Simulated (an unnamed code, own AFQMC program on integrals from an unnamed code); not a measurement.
# CH₂B (doublet): AFQMC on the coupled-cluster ladder at distance B1–C2 = 1.548 Å, cc-pVDZ

How near does AFQMC come to the top of the ladder for CH₂B (doublet)?

The runs use the unnamed code, Gaussian basis, and an in-house AFQMC program on its integrals; all values are calculated; cc-pVDZ, frozen cores.

The runs, in order: PBE (unrestricted); r2SCAN (unrestricted); PBE0 (unrestricted); B3LYP (unrestricted); wB97M-V (unrestricted); B2PLYP (unrestricted); CCSD(T) on UHF; CCSDT(Q) on UHF; Phaseless AFQMC, CISD trial on UHF.

### Step 1. The geometry

The geometry derives from a PBE0/def2-TZVP stationary point (not a proven minimum). One bond is set to the value named and the two fragments are kept rigid.

4 atoms, charge 0, spin multiplicity 2.

Atoms are counted from 1 here; the program's logs count them from 0.

Bond lengths: B1–C2 1.548 Å, C2–H3 1.086 Å, C2–H4 1.086 Å. Angles: B1–C2–H3 121.6°, B1–C2–H4 121.6°, H3–C2–H4 116.9°.

### Step 2. PBE (unrestricted)

Contents of in.yaml:

```yaml
crystal:
  periodic: [false, false, false]
  atoms:
    - {symbol: B, position_ang: [0.000000, 0.000000, 0.920334]}
    - {symbol: C, position_ang: [0.000000, 0.000000, -0.627666]}
    - {symbol: H, position_ang: [0.000000, -0.925158, -1.196016]}
    - {symbol: H, position_ang: [0.000000, 0.925158, -1.196016]}
basis:
  gaussian: {orbitals: cc-pVDZ}
magnetization: {spin_polarized: true, initial_magnetization: 1}
hamiltonian: {xc: {name: PBE}}
output: {orbitals: {seedname: orbitals}}
```

On the command line:

```
> dft run in.yaml --threads 1 --pin off --events-out ev --progress --plain --max-ram 1382MiB
```

What it wrote:

```text
Functional definition: PBE
  name "PBE"
  cite "Perdew, Burke & Ernzerhof, Phys. Rev. Lett. 77, 3865 (1996) doi:10.1103/PhysRevLett.77.3865"
  parent pbe
  parameter kappa = 0.804
  parameter beta = 0.06672455060314922
  exchange = pbe_x(kappa = kappa, mu = beta*pi^2/3)
  correlation = pbe_c(beta = beta)
450 factors; their error is unknown
mean field evaluation 1: about -1728.7037 eV, gradient 4.2e1 eV
mean field evaluation 2: about -1653.7012 eV, gradient 1.0e2 eV
mean field evaluation 4: about -1737.6003 eV, gradient 1.1e1 eV
mean field evaluation 8: about -1738.4423 eV, gradient 9.6e-2 eV
mean field evaluation 16: about -1738.4424 eV, gradient 6.5e-5 eV
mean field evaluation 32: about -1738.3651 eV, gradient 5.5e-1 eV
mean field -1738.44238958 eV, -63.8865794585 hartree, gradient 1.1e-5 eV, S^2 0.769300; 4 other end points of the search recorded, 0 dependent functions left out
reference -1738.44241617 eV, -63.8865804355 hartree; 7, 6 occupied and 31, 32 virtual orbitals, 450 factors
Total energy: -1738.44241617 eV, -63.8865804355 hartree
```

It took 1.2 s on 1 thread of AMD EPYC 9R14 (Zen 4), shared host.

From the report: ⟨S²⟩ of the determinant 0.769 (pure doublet: 0.75).

### Step 3. r2SCAN (unrestricted)

in.yaml, as its differences from that of step 2:

```diff
@@ -10,3 +10,2 @@
 magnetization: {spin_polarized: true, initial_magnetization: 1}
-hamiltonian: {xc: {name: PBE}}
-output: {orbitals: {seedname: orbitals}}
+hamiltonian: {xc: {name: r2SCAN}}
```

Same command.

What it wrote:

```text
Functional definition: r2SCAN
  name "r2SCAN"
  cite "Furness, Kaplan, Ning, Perdew & Sun, J. Phys. Chem. Lett. 11, 8208 (2020) doi:10.1021/acs.jpclett.0c02405"
  cite "Furness, Kaplan, Ning, Perdew & Sun, J. Phys. Chem. Lett. 11, 9248 (2020) doi:10.1021/acs.jpclett.0c03077"
  parent r2scan
  parameter k0 = 0.174
  parameter k1 = 0.065
  parameter a1 = 4.9479
  exchange = r2scan_x(k0 = k0, k1 = k1, a1 = a1)
  correlation = r2scan_c
450 factors; their error is unknown
mean field evaluation 1: about -1731.8502 eV, gradient 3.8e1 eV
mean field evaluation 2: about -1683.5063 eV, gradient 8.5e1 eV
mean field evaluation 4: about -1739.6579 eV, gradient 7.1e0 eV
mean field evaluation 8: about -1740.0493 eV, gradient 1.4e-1 eV
mean field evaluation 16: about -1740.0305 eV, gradient 4.9e-4 eV
mean field evaluation 32: about -1739.6536 eV, gradient 8.0e-1 eV
mean field -1740.03051767 eV, -63.9449420895 hartree, gradient 1.5e-5 eV, S^2 0.815264; 7 other end points of the search recorded, 0 dependent functions left out
reference -1740.03052619 eV, -63.9449424024 hartree; 7, 6 occupied and 31, 32 virtual orbitals, 450 factors
Total energy: -1740.03052619 eV, -63.9449424024 hartree
```

Run time: 2.5 s. Hardware: 1 thread of AMD EPYC 9R14 (Zen 4), shared host.

From the report: ⟨S²⟩ of the determinant 0.815 (pure doublet: 0.75).

### Step 4. PBE0 (unrestricted)

in.yaml, as its differences from that of step 3:

```diff
@@ -10,2 +10,3 @@
 magnetization: {spin_polarized: true, initial_magnetization: 1}
-hamiltonian: {xc: {name: r2SCAN}}
+hamiltonian: {xc: {name: PBE0}}
+output: {orbitals: {seedname: orbitals}}
```

The command is unchanged.

What it wrote:

```text
Functional definition: PBE0
  name "PBE0"
  cite "Adamo & Barone, J. Chem. Phys. 110, 6158 (1999) doi:10.1063/1.478522"
  cite "Perdew, Burke & Ernzerhof, Phys. Rev. Lett. 77, 3865 (1996) doi:10.1103/PhysRevLett.77.3865"
  parent pbe
  parameter a = 0.25
  parameter kappa = 0.804
  parameter beta = 0.06672455060314922
  exchange = (1 - a)*pbe_x(kappa = kappa, mu = beta*pi^2/3) + a*exact_x
  correlation = pbe_c(beta = beta)
352 factors; integrals over basis functions are off by at most 1.0e-3 eV
mean field evaluation 1: about -1732.1200 eV, gradient 3.4e1 eV
mean field evaluation 2: about -1711.1262 eV, gradient 6.2e1 eV
mean field evaluation 4: about -1738.6337 eV, gradient 3.0e0 eV
mean field evaluation 8: about -1738.7080 eV, gradient 1.4e-1 eV
mean field evaluation 16: about -1738.7105 eV, gradient 3.5e-5 eV
mean field evaluation 32: about -1738.6704 eV, gradient 7.3e-1 eV
mean field -1738.71047799 eV, -63.8964315259 hartree, gradient 1.2e-5 eV, S^2 0.790757; 5 other end points of the search recorded, 0 dependent functions left out
reference -1738.71049829 eV, -63.8964322719 hartree; 7, 6 occupied and 31, 32 virtual orbitals, 352 factors
Total energy: -1738.71049829 eV, -63.8964322719 hartree
```

It took 0.71 s on 1 thread of AMD EPYC 9R14 (Zen 4), shared host.

From the report: ⟨S²⟩ of the determinant 0.791 (pure doublet: 0.75).

### Step 5. B3LYP (unrestricted)

in.yaml, as its differences from that of step 4:

```diff
@@ -10,3 +10,2 @@
 magnetization: {spin_polarized: true, initial_magnetization: 1}
-hamiltonian: {xc: {name: PBE0}}
-output: {orbitals: {seedname: orbitals}}
+hamiltonian: {xc: {name: B3LYP}}
```

Same command.

What it wrote:

```text
Functional definition: B3LYP
  name "B3LYP"
  cite "Stephens, Devlin, Chabalowski & Frisch, J. Phys. Chem. 98, 11623 (1994) doi:10.1021/j100096a001"
  cite "Becke, Phys. Rev. A 38, 3098 (1988) doi:10.1103/PhysRevA.38.3098"
  cite "Lee, Yang & Parr, Phys. Rev. B 37, 785 (1988) doi:10.1103/PhysRevB.37.785"
  cite "Vosko, Wilk & Nusair, Can. J. Phys. 58, 1200 (1980) doi:10.1139/p80-159"
  parameter a0 = 0.2
  parameter ax = 0.72
  parameter ac = 0.81
  exchange = (1 - a0 - ax)*slater_x + ax*b88_x + a0*exact_x
  correlation = (1 - ac)*vwn_rpa_c + ac*lyp_c
352 factors; integrals over basis functions are off by at most 1.0e-3 eV
mean field evaluation 1: about -1733.5266 eV, gradient 3.7e1 eV
mean field evaluation 2: about -1702.2328 eV, gradient 7.3e1 eV
mean field evaluation 4: about -1741.0886 eV, gradient 4.5e0 eV
mean field evaluation 8: about -1741.2429 eV, gradient 8.9e-2 eV
mean field evaluation 16: about -1741.2437 eV, gradient 2.0e-5 eV
mean field -1741.24369357 eV, -63.9895254814 hartree, gradient 8.5e-6 eV, S^2 0.770336; 1 other end points of the search recorded, 0 dependent functions left out
reference -1741.24387073 eV, -63.9895319919 hartree; 7, 6 occupied and 31, 32 virtual orbitals, 352 factors
Total energy: -1741.24387073 eV, -63.9895319919 hartree
```

It took 0.67 s on 1 thread of AMD EPYC 9R14 (Zen 4), shared host.

From the report: ⟨S²⟩ of the determinant 0.770 (pure doublet: 0.75).

### Step 6. wB97M-V (unrestricted)

in.yaml, as its differences from that of step 5:

```diff
@@ -10,2 +10,3 @@
 magnetization: {spin_polarized: true, initial_magnetization: 1}
-hamiltonian: {xc: {name: B3LYP}}
+hamiltonian: {xc: {name: wB97M-V}}
+output: {orbitals: {seedname: orbitals}}
```

The command is unchanged.

What it wrote:

```text
Functional definition: wB97M-V
  name "wB97M-V"
  cite "Mardirossian & Head-Gordon, J. Chem. Phys. 144, 214110 (2016) doi:10.1063/1.4952647"
  cite "Becke, J. Chem. Phys. 107, 8554 (1997) doi:10.1063/1.475007"
  cite "Vydrov & Van Voorhis, J. Chem. Phys. 133, 244103 (2010) doi:10.1063/1.3521275"
  # Of w^i u^j: cxij and so on, Table III.
  parameter omega = 0.3/bohr
  parameter cx = 0.15
  parameter cx01 = 1.007
  parameter cx10 = 0.259
  parameter css00 = 0.443
  parameter css04 = -1.437
  parameter css10 = -4.535
  parameter css20 = -3.390
  parameter css43 = 4.278
  parameter cos00 = 1.000
  parameter cos10 = 1.358
  parameter cos20 = 2.924
  parameter cos21 = -8.812
  parameter cos60 = -1.390
  parameter cos61 = 9.142
  parameter b = 6.0
  parameter c = 0.01
  gx(w, u) = 1 - cx + cx01*u + cx10*w
  gss(w, u) = css00 + css04*u^4 + css10*w + css20*w^2 + css43*w^4*u^3
  gos(w, u) = cos00 + cos10*w + (cos20 + cos21*u)*w^2 + (cos60 + cos61*u)*w^6
  exchange = spin_sum(e_x_unif_sr(omega)*gx(b97_w, b97_u_x)) + cx*exact_x_sr(omega) + exact_x_lr(omega)
  correlation = spin_sum(e_c_pw_mod_same_spin*gss(b97_w, b97_u_same))
      + integral(e_c_pw_mod_opposite_spin*gos(b97_w_opposite, b97_u_opposite)) + vv10(b, c)
352 factors; integrals over basis functions are off by at most 1.0e-3 eV
125 factors; integrals over basis functions are off by at most 5.0e-6 eV
mean field evaluation 1: about -1735.6580 eV, gradient 2.7e1 eV
mean field evaluation 2: about -1734.2661 eV, gradient 3.1e1 eV
mean field evaluation 4: about -1739.9476 eV, gradient 1.0e0 eV
mean field evaluation 8: about -1739.9844 eV, gradient 1.3e-1 eV
mean field evaluation 16: about -1739.9861 eV, gradient 9.2e-5 eV
mean field -1739.98609865 eV, -63.9433097205 hartree, gradient 9.3e-6 eV, S^2 0.770860; 1 other end points of the search recorded, 0 dependent functions left out
reference -1739.98612810 eV, -63.9433108028 hartree; 7, 6 occupied and 31, 32 virtual orbitals, 352 factors
Total energy: -1739.98612810 eV, -63.9433108028 hartree
```

Run time: 1.6 s. Hardware: 1 thread of AMD EPYC 9R14 (Zen 4), shared host.

From the report: ⟨S²⟩ of the determinant 0.771 (pure doublet: 0.75).

### Step 7. B2PLYP (unrestricted)

in.yaml, as its differences from that of step 6:

```diff
@@ -10,3 +10,3 @@
 magnetization: {spin_polarized: true, initial_magnetization: 1}
-hamiltonian: {xc: {name: wB97M-V}}
-output: {orbitals: {seedname: orbitals}}
+hamiltonian: {xc: {name: B2PLYP}}
+correlation: {electrons: outside_noble_gas}
```

Launched as before.

What it wrote:

```text
Functional definition: B2PLYP
  name "B2PLYP"
  cite "Grimme, J. Chem. Phys. 124, 034108 (2006) doi:10.1063/1.2148954"
  cite "Becke, Phys. Rev. A 38, 3098 (1988) doi:10.1103/PhysRevA.38.3098"
  cite "Lee, Yang & Parr, Phys. Rev. B 37, 785 (1988) doi:10.1103/PhysRevB.37.785"
  parameter a = 0.53
  parameter c = 0.27
  exchange = (1 - a)*b88_x + a*exact_x
  correlation = (1 - c)*lyp_c + c*(mp2_os + mp2_ss)
352 factors; integrals over basis functions are off by at most 1.0e-3 eV
mean field evaluation 1: about -1732.4903 eV, gradient 2.8e1 eV
mean field evaluation 2: about -1732.4906 eV, gradient 2.8e1 eV
mean field evaluation 4: about -1737.0976 eV, gradient 2.8e0 eV
mean field evaluation 8: about -1737.2273 eV, gradient 2.7e-1 eV
mean field evaluation 16: about -1737.2434 eV, gradient 4.0e-4 eV
mean field evaluation 32: about -1737.2606 eV, gradient 3.0e-6 eV
mean field evaluation 64: about -1737.2308 eV, gradient 5.3e-1 eV
mean field evaluation 96: about -1737.2579 eV, gradient 1.6e-1 eV
mean field -1737.26056797 eV, -63.8431483153 hartree, gradient 2.7e-6 eV, S^2 0.891647; 14 other end points of the search recorded, 0 dependent functions left out
2 core orbitals not correlated: weight in the atoms' cores, before any rotation towards them, 1.000 or more for the frozen orbitals, at most 0.000 for the correlated occupied ones
reference -1737.26068121 eV, -63.8431524767 hartree; 5, 4 occupied and 31, 32 virtual orbitals, 352 factors
second order -5.77235036 eV of doubles, -0.00000000 eV of singles
Total energy: -1738.81921580 eV, -63.9004275667 hartree
```

It took 2.4 s on 1 thread of AMD EPYC 9R14 (Zen 4), shared host.

From the report: ⟨S²⟩ of the determinant 0.892 (pure doublet: 0.75).

### Step 8. CCSD(T) on UHF

in.yaml, as its differences from that of step 7:

```diff
@@ -10,3 +10,2 @@
 magnetization: {spin_polarized: true, initial_magnetization: 1}
-hamiltonian: {xc: {name: B2PLYP}}
-correlation: {electrons: outside_noble_gas}
+correlation: {method: ccsd_t, electrons: outside_noble_gas, hamiltonian_folder: ham}
```

The command is unchanged.

What it wrote:

```text
Functional definition: HF
  name "HF"
  cite "Fock, Z. Phys. 61, 126 (1930) doi:10.1007/BF01340294"
  parent pbe
  exchange = exact_x
  correlation = 0
352 factors; integrals over basis functions are off by at most 1.0e-3 eV
mean field evaluation 1: about -1726.5867 eV, gradient 1.9e1 eV
mean field evaluation 2: about -1726.5877 eV, gradient 1.9e1 eV
mean field evaluation 4: about -1729.3703 eV, gradient 2.8e0 eV
mean field evaluation 8: about -1729.6578 eV, gradient 8.3e-1 eV
mean field evaluation 16: about -1729.9456 eV, gradient 1.5e-5 eV
mean field evaluation 32: about -1729.4606 eV, gradient 7.3e-1 eV
mean field evaluation 64: about -1729.9456 eV, gradient 3.5e-4 eV
mean field evaluation 96: about -1727.7421 eV, gradient 1.2e0 eV
mean field evaluation 128: about -1729.9794 eV, gradient 6.1e-2 eV
mean field evaluation 160: about -1729.9791 eV, gradient 1.7e-1 eV
mean field evaluation 192: about -1729.0560 eV, gradient 5.6e-2 eV
mean field evaluation 224: about -1729.0307 eV, gradient 5.4e0 eV
mean field evaluation 256: about -1729.7153 eV, gradient 1.5e0 eV
mean field evaluation 288: about -1729.0560 eV, gradient 2.6e-4 eV
mean field evaluation 320: about -1727.3195 eV, gradient 4.5e0 eV
mean field evaluation 352: about -1729.7791 eV, gradient 1.9e0 eV
mean field evaluation 384: about -1727.9570 eV, gradient 4.7e-2 eV
mean field evaluation 416: about -1723.5449 eV, gradient 1.3e1 eV
mean field evaluation 448: about -1725.1487 eV, gradient 1.5e0 eV
mean field evaluation 480: about -1729.5457 eV, gradient 5.1e-1 eV
mean field evaluation 512: about -1727.9565 eV, gradient 3.9e-2 eV
mean field evaluation 544: about -1726.5886 eV, gradient 1.3e-3 eV
mean field evaluation 576: about -1729.4108 eV, gradient 1.0e0 eV
mean field evaluation 608: about -1721.5067 eV, gradient 5.4e-3 eV
mean field evaluation 640: about -1729.0560 eV, gradient 1.0e-2 eV
mean field evaluation 672: about -1729.5527 eV, gradient 5.3e-1 eV
mean field evaluation 704: about -1729.4135 eV, gradient 9.4e-1 eV
mean field evaluation 736: about -1725.4270 eV, gradient 2.2e0 eV
mean field evaluation 768: about -1726.5883 eV, gradient 1.1e-1 eV
mean field evaluation 800: about -1724.9398 eV, gradient 4.5e-3 eV
mean field evaluation 832: about -1722.8844 eV, gradient 1.9e-1 eV
mean field evaluation 864: about -1729.9464 eV, gradient 8.9e-2 eV
mean field evaluation 896: about -1726.5497 eV, gradient 1.1e1 eV
mean field evaluation 928: about -1721.4650 eV, gradient 1.3e-2 eV
mean field evaluation 960: about -1729.9449 eV, gradient 1.4e-2 eV
mean field -1729.98116070 eV, -63.5756350324 hartree, gradient 2.1e-6 eV, S^2 1.141575; 17 other end points of the search recorded, 0 dependent functions left out
determinant -1729.98116070 eV, -63.5756350324 hartree, with singles and doubles -1735.45095886 eV, -63.7766464070 hartree
determinant -1729.94557389 eV, -63.5743272413 hartree, with singles and doubles -1735.57402277 eV, -63.7811689226 hartree
determinant -1729.05602842 eV, -63.5416370480 hartree, with singles and doubles -1733.80991779 eV, -63.7163392602 hartree
determinant -1727.95645035 eV, -63.5012282993 hartree, with singles and doubles -1733.49673179 eV, -63.7048298870 hartree
determinant -1727.75868592 eV, -63.4939605908 hartree, with singles and doubles -1733.46317915 eV, -63.7035968504 hartree
determinant -1726.58855155 eV, -63.4509589456 hartree, with singles and doubles -1731.71600404 eV, -63.6393893491 hartree
determinant -1729.98116070 eV, -63.5756350324 hartree, with singles and doubles -1735.48219373 eV, -63.7777942676 hartree
determinant -1729.94557389 eV, -63.5743272413 hartree, with singles and doubles -1735.59223870 eV, -63.7818383456 hartree
2 core orbitals not correlated: weight in the atoms' cores, before any rotation towards them, 1.000 or more for the frozen orbitals, at most 0.000 for the correlated occupied ones
reference -1729.94557389 eV, -63.5743272413 hartree; 5, 4 occupied and 31, 32 virtual orbitals, 352 factors
second order -4.53936547 eV of doubles, -0.00000000 eV of singles
cycle   1  -5.64666497 eV  change   -1.6e-7 eV  update   1.8e-6
perturbative correction -0.23391822 eV, -0.0085963361 hartree
Total energy: -1735.82615708 eV, -63.7904346875 hartree
```

It took 3.1 s on 1 thread of AMD EPYC 9R14 (Zen 4), shared host.

From the report: ⟨S²⟩ of the determinant 1.207 (pure doublet: 0.75); correlation -5.8806 eV; T1 0.077; largest double amplitude 0.16.

This run also writes the integrals to the folder ham.

(Part 1 of 2 ends here.)
